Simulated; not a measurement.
Rock-salt ScN was calculated with rVV10 (PAW).

Settings: plane-wave cutoff 520 eV, 14×14×14 k mesh, Fermi–Dirac smearing 0.01 eV, scalar-relativistic PAW data made under PBE.

A third-order Birch–Murnaghan fit to the energies gives V0 = 11.619 Å³/atom, B0 = 198 GPa, B′ = 4.1.

```csv
V (Å³/atom),P (GPa)
10.921,___
11.154,___
11.386,4.18
11.619,0.02
11.851,___
12.083,-7.14
12.316,___
```

Estimate the withheld pressures from this fit; the answers are the runs' own values.


- 10.921, P (GPa): 13.90
- 11.154, P (GPa): 8.78
- 11.851, P (GPa): -3.74
- 12.316, P (GPa): -10.20

The formula P = (3/2) B0 (x^(7/3) − x^(5/3)) [1 + (3/4)(B′ − 4)(x^(2/3) − 1)] with x = V0/V meets the computed pressures within 0.04 GPa when these rounded values are put in.

Measured, for comparison: equilibrium volume per atom 11.40 Å³/atom (room temperature, no zero-point or thermal correction; as tabulated in Ekuma et al. (2012), arXiv:1206.4277). Computed (rounded) less measured: equilibrium volume per atom +1.9 %.

The computed numbers hold no vibrational or temperature effects.
